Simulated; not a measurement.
System: hcp Re. Method: PBE (plane waves, PAW).

Numerical settings: plane-wave cutoff 520 eV, 30×30×14 k mesh (along the axes of the cell as run), Fermi–Dirac smearing 0.057 eV (set by the program), no spin polarisation, scalar-relativistic PAW data made under PBE.

Cell (measured lattice):

```cif
data_Re2
_chemical_formula_sum 'Re2'
_space_group_name_H-M_alt 'P63/mmc'
_space_group_IT_number 194
_space_group_name_Hall '-P 6c 2c'
_cell_length_a 2.76100
_cell_length_b 2.76100
_cell_length_c 4.45840
_cell_angle_alpha 90.000
_cell_angle_beta 90.000
_cell_angle_gamma 120.000
loop_
_atom_site_label
_atom_site_type_symbol
_atom_site_symmetry_multiplicity
_atom_site_Wyckoff_symbol
_atom_site_fract_x
_atom_site_fract_y
_atom_site_fract_z
_atom_site_occupancy
Re1 Re 2 c 0.33333 0.66667 0.25000 1
```

Question: What does this level give for the elastic constant C12, elastic constant C11, Young modulus, elastic constant C13, elastic constant C33, elastic constant C44 and elastic constant C66?

Answer: 
- elastic constant C12 = 287 GPa
- elastic constant C11 = 647 GPa
- Young modulus = 480 GPa
- elastic constant C13 = 235 GPa
- elastic constant C33 = 706 GPa
- elastic constant C44 = 169 GPa
- elastic constant C66 = 180 GPa

Measured, for comparison: elastic constant C12 273 GPa, elastic constant C11 616 GPa, elastic constant C13 206 GPa, elastic constant C33 683 GPa, elastic constant C44 161 GPa (temperature not stated, not corrected to a static lattice; as tabulated in Mehl and Papaconstantopoulos (1996), arXiv:mtrl-th/9602003). Computed (rounded) less measured: elastic constant C12 +5 %, elastic constant C11 +5 %, elastic constant C13 +14 %, elastic constant C33 +3 %, elastic constant C44 +5 %. The computed cell is held at the measured lattice, where PBE puts it under compression, so these differences aren't those of PBE at its own lattice.

Note: the cell isn't this level's own, so it is under a compressive stress of about 6 GPa, which raises the stiffness and can account for much of the excess over measurement.

Elastic constants are with the ions relaxed.

Spin–orbit coupling is not included.

The computed numbers hold no vibrational or temperature effects.

Cost on a shared machine: very roughly 40 core-minutes.

The program is a quantum-chemistry and plane-wave code.
